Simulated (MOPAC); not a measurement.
# PM6-DH+ run of C3H8O2 (dimethoxymethane)

Aim: the adiabatic ionisation energy of C3H8O2 (dimethoxymethane) at PM6-DH+, from 2 runs. 

The results are computed with MOPAC 23.2.5.

1 further run of the same task is left out (it didn't finish).

**The experiment to reproduce.**

From CRC Handbook of Chemistry and Physics, for the gas at 298.15 K: heat of formation -83.3 kcal/mol.

How close the calculation comes is told below.

### 1 The system as given

C3H8O2 has 13 atoms, charge 0, and is taken as a singlet. SMILES: `COCOC`. All atoms were displaced at random from a relaxed shape. The run starts from this shape.

Bond lengths: C1–O2 1.402 Å, O2–C3 1.403 Å, C3–O4 1.382 Å, O4–C5 1.406 Å, C1–H6 1.083 Å, C1–H7 1.102 Å, C1–H8 1.113 Å, C3–H9 1.104 Å, C3–H10 1.080 Å, C5–H11 1.105 Å, C5–H12 1.092 Å, C5–H13 1.104 Å. Some angles: C1–O2–C3 114.1°, O2–C3–O4 112.9°, C3–O4–C5 112.8°, O2–C1–H6 106.9°, O2–C1–H7 112.5°, O2–C1–H8 111.1°, O2–C3–H9 109.8°, O2–C3–H10 105.9°, O4–C3–H9 104.9°, O4–C3–H10 111.5°.

### 2 A structure relaxation at PM6-DH+

File mol.mop:

```
PM6-DH+ GNORM=0.05 DISP PRECISE BONDS CYCLES=300 CHARGE=0 AUX(PRECISION=6) THREADS=1
C3H8O2, PM6-DH+

C     -1.016353    -0.789262     1.359655
O      0.260085    -0.252689     1.137103
C      0.824518    -0.609971    -0.096659
O      0.152412    -0.063496    -1.173599
C      0.303431     1.331540    -1.258657
H     -1.321992    -0.472764     2.349701
H     -1.027658    -1.889893     1.300546
H     -1.745637    -0.411811     0.608631
H      0.749910    -1.702121    -0.240582
H      1.850943    -0.276988    -0.060800
H     -0.240642     1.645117    -2.168322
H      1.357234     1.612277    -1.322867
H     -0.157980     1.846818    -0.398170
```

Launch:

```sh
$ mopac mol.mop
```

mol.out:

```text
MOPAC v23.2.5
PM6-DH+ CALCULATION RESULTS
[...]
 *  GNORM      - EXIT WHEN GRADIENT NORM DROPS BELOW 0.050
[...]
           Empirical Formula: C3 H8 O2  =    13 atoms
      MOLECULAR POINT GROUP   :   C2
[...]
 CYCLE:     1 TIME:   0.004 TIME LEFT:  2.00D  GRAD.:    92.730 HEAT: -88.02320
[...]
 CYCLE:    53 TIME:   0.000 TIME LEFT:  2.00D  GRAD.:     0.040 HEAT: -92.32456
[...]
     SCF FIELD WAS ACHIEVED
[...]
                              SUM =        -92.32456 KCAL/MOL = FINAL HEAT OF FORMATION
          TOTAL ENERGY            =      -1059.28440 EV
          ELECTRONIC ENERGY       =      -3755.14969 EV
          CORE-CORE REPULSION     =       2695.86529 EV
          COSMO AREA              =        118.45 SQUARE ANGSTROMS
          COSMO VOLUME            =        105.06 CUBIC ANGSTROMS
          GRADIENT NORM           =          0.03964          =       0.01099 PER ATOM
          IONIZATION POTENTIAL    =         10.297367 EV
          HOMO LUMO ENERGIES (EV) =        -10.297  1.967
          NO. OF FILLED LEVELS    =         16
          MOLECULAR WEIGHT        =         76.0950         POINT GROUP:  C2
[...]
                             CARTESIAN COORDINATES
   1    C       -1.069394311    -0.755843713     1.320841432
   2    O        0.286023287    -0.296572443     1.137333125
   3    C        0.886594703    -0.673950842    -0.097031531
   4    O        0.194987913    -0.068983466    -1.184467419
   5    C        0.257179095     1.372069532    -1.219768870
   6    H       -1.387706914    -0.225124171     2.224702529
   7    H       -1.074199373    -1.837954574     1.475735014
   8    H       -1.684989970    -0.474964970     0.459628602
   9    H        0.787212105    -1.749998353    -0.311797563
  10    H        1.920090675    -0.307883354     0.011413286
  11    H       -0.455717399     1.628644046    -2.010867646
  12    H        1.269240965     1.691735455    -1.481416940
  13    H       -0.054253237     1.788475145    -0.255846379
[...]
              NET ATOMIC CHARGES AND DIPOLE CONTRIBUTIONS
  ATOM NO.   TYPE          CHARGE      No. of ELECS.   s-Pop       p-Pop
    1          C          -0.182355        4.1824     1.09890     3.08345
    2          O          -0.464549        6.4645     1.85458     4.60997
    3          C           0.205427        3.7946     1.11302     2.68155
    4          O          -0.464599        6.4646     1.85459     4.61001
    5          C          -0.182231        4.1822     1.09888     3.08335
    6          H           0.150239        0.8498     0.84976
    7          H           0.125368        0.8746     0.87463
    8          H           0.142533        0.8575     0.85747
    9          H           0.126058        0.8739     0.87394
   10          H           0.126055        0.8739     0.87395
   11          H           0.150229        0.8498     0.84977
   12          H           0.125328        0.8747     0.87467
[...]
 DIPOLE           X         Y         Z       TOTAL
 POINT-CHG.    -0.252     0.189     0.029     0.316
 HYBRID         0.016    -0.012    -0.002     0.020
 SUM           -0.236     0.177     0.028     0.296
[...]
 * JOB ENDED NORMALLY *
[...]
```

Wall time 0.1 s (1 thread of Intel Xeon 6975P-C (Granite Rapids), shared host).

Step by step:

| step | energy from the first frame kept (eV) | largest force (eV/Å) |
| --- | --- | --- |
| 0 | 0.0000 | 1.9283 |
| 3 | -0.1570 | 0.4750 |
| 6 | -0.1688 | 0.2216 |
| 9 | -0.1734 | 0.1233 |
| 12 | -0.1760 | 0.1402 |
| 15 | -0.1773 | 0.0390 |
| 18 | -0.1783 | 0.0460 |
| 21 | -0.1811 | 0.0549 |
| 24 | -0.1846 | 0.0615 |
| 27 | -0.1855 | 0.0263 |
| 30 | -0.1858 | 0.0136 |
| 33 | -0.1859 | 0.0084 |
| 36 | -0.1860 | 0.0152 |
| 39 | -0.1862 | 0.0065 |
| 42 | -0.1862 | 0.0096 |
| 45 | -0.1864 | 0.0096 |
| 48 | -0.1865 | 0.0054 |
| 51 | -0.1865 | 0.0013 |
| 52 | -0.1865 | 0.0009 |

After the run. Bond lengths: C1–O2 1.443 Å, O2–C3 1.424 Å, C3–O4 1.424 Å, O4–C5 1.443 Å, C1–H6 1.095 Å, C1–H7 1.093 Å, C1–H8 1.095 Å, C3–H9 1.102 Å, C3–H10 1.102 Å, C5–H11 1.095 Å, C5–H12 1.093 Å, C5–H13 1.095 Å. Some angles: C1–O2–C3 115.0°, O2–C3–O4 110.2°, C3–O4–C5 115.0°, O2–C1–H6 102.9°, O2–C1–H7 109.7°, O2–C1–H8 110.3°, O2–C3–H9 112.9°, O2–C3–H10 102.8°, O4–C3–H9 102.8°, O4–C3–H10 112.9°.

### 3 The doublet cation: a geometry optimisation at PM6-DH+

File calc.mop:

```
PM6-DH+ DISP CHARGE=1 CYCLES=300 DOUBLET UHF GNORM=0.05 AUX(PRECISION=6) T=10M THREADS=1
C3H8O2

C -1.069394 1 -0.755844 1 1.320841 1
O 0.286023 1 -0.296572 1 1.137333 1
C 0.886595 1 -0.673951 1 -0.097032 1
O 0.194988 1 -0.068983 1 -1.184467 1
C 0.257179 1 1.372070 1 -1.219769 1
H -1.387707 1 -0.225124 1 2.224703 1
H -1.074199 1 -1.837955 1 1.475735 1
H -1.684990 1 -0.474965 1 0.459629 1
H 0.787212 1 -1.749998 1 -0.311798 1
H 1.920091 1 -0.307883 1 0.011413 1
H -0.455717 1 1.628644 1 -2.010868 1
H 1.269241 1 1.691735 1 -1.481417 1
H -0.054253 1 1.788475 1 -0.255846 1
```

Launch:

```sh
$ mopac calc.mop
```

calc.out (excerpt; [...] marks lines left out):

```text
MOPAC v23.2.5
PM6-DH+ CALCULATION RESULTS
[...]
 *  GNORM      - EXIT WHEN GRADIENT NORM DROPS BELOW 0.050
[...]
           Empirical Formula: C3 H8 O2  =    13 atoms
      MOLECULAR POINT GROUP   :   C2
[...]
 CYCLE:     1 TIME:   0.004 TIME LEFT: 10.00M  GRAD.:    98.580 HEAT:  132.3443
[...]
 CYCLE:   106 TIME:   0.000 TIME LEFT: 10.00M  GRAD.:     0.049 HEAT:  120.0807
[...]
     SCF FIELD WAS ACHIEVED
[...]
                              SUM =        120.08074 KCAL/MOL = FINAL HEAT OF FORMATION
          TOTAL ENERGY            =      -1050.07090 EV
          ELECTRONIC ENERGY       =      -3731.93127 EV
          CORE-CORE REPULSION     =       2681.86037 EV
          COSMO AREA              =        118.35 SQUARE ANGSTROMS
          COSMO VOLUME            =        104.24 CUBIC ANGSTROMS
          GRADIENT NORM           =          0.04948          =       0.01372 PER ATOM
          IONIZATION POTENTIAL    =         16.070120 EV
          ALPHA SOMO LUMO (EV)    =        -16.127 -5.363
          BETA  SOMO LUMO (EV)    =        -16.070 -8.180
          NO. OF ALPHA ELECTRONS  =         16
          NO. OF BETA  ELECTRONS  =         15
          MOLECULAR WEIGHT        =         76.0950         POINT GROUP:  C1
[...]
                             CARTESIAN COORDINATES
[...]
              NET ATOMIC CHARGES AND DIPOLE CONTRIBUTIONS
  ATOM NO.   TYPE          CHARGE      No. of ELECS.   s-Pop       p-Pop
    1          C          -0.335351        4.3354     1.13090     3.20445
    2          O           0.109249        5.8908     1.88950     4.00125
    3          C           0.058658        3.9413     1.15886     2.78248
    4          O          -0.314234        6.3142     1.84723     4.46701
    5          C          -0.218359        4.2184     1.11937     3.09899
    6          H           0.254345        0.7457     0.74566
    7          H           0.261794        0.7382     0.73821
    8          H           0.225559        0.7744     0.77444
    9          H           0.228652        0.7713     0.77135
   10          H           0.202073        0.7979     0.79793
   11          H           0.200582        0.7994     0.79942
   12          H           0.173785        0.8262     0.82622
[...]
                    (S**2)  =    0.781269
[...]
 * JOB ENDED NORMALLY *
[...]
```

Wall time 0.2 s (1 thread of Intel Xeon 6975P-C (Granite Rapids), shared host).

Steps, from the record of the run:

| step | energy from the first frame kept (eV) | largest force (eV/Å) |
| --- | --- | --- |
| 0 | 0.0000 | 2.7832 |
| 5 | -0.2941 | 0.5604 |
| 10 | -0.3992 | 0.5480 |
| 15 | -0.4691 | 0.5007 |
| 20 | -0.4948 | 0.1538 |
| 25 | -0.5097 | 0.0852 |
| 30 | -0.5197 | 0.0968 |
| 35 | -0.5293 | 0.0650 |
| 40 | -0.5310 | 0.0200 |
| 45 | -0.5312 | 0.0086 |
| 50 | -0.5313 | 0.0085 |
| 55 | -0.5314 | 0.0533 |
| 60 | -0.5317 | 0.0170 |
| 65 | -0.5317 | 0.0090 |
| 70 | -0.5317 | 0.0036 |
| 75 | -0.5317 | 0.0133 |
| 80 | -0.5318 | 0.0035 |
| 85 | -0.5318 | 0.0045 |
| 90 | -0.5318 | 0.0015 |
| 95 | -0.5317 | 0.0054 |
| 100 | -0.5317 | 0.0178 |
| 105 | -0.5318 | 0.0009 |

After the run. Bond lengths: C1–O2 1.395 Å, O2–C3 1.507 Å, C3–O4 1.364 Å, O4–C5 1.464 Å, C1–H6 1.121 Å, C1–H7 1.126 Å, C1–H8 1.106 Å, C3–H9 1.123 Å, C3–H10 1.110 Å, C5–H11 1.105 Å, C5–H12 1.097 Å, C5–H13 1.091 Å. Some angles: C1–O2–C3 118.3°, O2–C3–O4 110.2°, C3–O4–C5 116.8°, O2–C1–H6 105.5°, O2–C1–H7 105.2°, O2–C1–H8 116.2°, O2–C3–H9 99.7°, O2–C3–H10 102.0°, O4–C3–H9 108.8°, O4–C3–H10 119.2°.

### 4 Results

Level: PM6-DH+.

```
                                                               quantity           value
                                run 1, PM6-DH+: total energy at the end    -38.92798 Eh
                                          run 1, PM6-DH+: dipole moment          0.30 D
                                            run 1, PM6-DH+: HOMO energy       -10.30 eV
                                            run 1, PM6-DH+: LUMO energy         1.97 eV
                                          run 1, PM6-DH+: HOMO–LUMO gap        12.26 eV
                                      run 1, PM6-DH+: dispersion energy    -2.49 kJ/mol
                                      run 1, PM6-DH+: heat of formation  -92.3 kcal/mol
                                doublet cation: total energy at the end    -38.58939 Eh
                             doublet cation: HOMO energy (over α and β)       -16.07 eV
                             doublet cation: LUMO energy (over α and β)        -8.18 eV
                                      doublet cation: dispersion energy    -2.75 kJ/mol
                                      doublet cation: heat of formation  120.1 kcal/mol
                                                   doublet cation: ⟨S²⟩           0.781
adiabatic ionisation energy (to the doublet cation, no zero-point term)        9.211 eV
```

What this shows: The adiabatic ionisation energy (to the doublet cation, no zero-point term) is 9.21 eV (889 kJ/mol). The optimisation (run 1, PM6-DH+) took 52 steps and changed the energy by -0.187 eV. The measured heat of formation at 298 K is -83.3 kcal/mol (CRC Handbook of Chemistry and Physics); the method is off by -9.0 kcal/mol. The optimisation (doublet cation) took 105 steps and changed the energy by -0.532 eV.
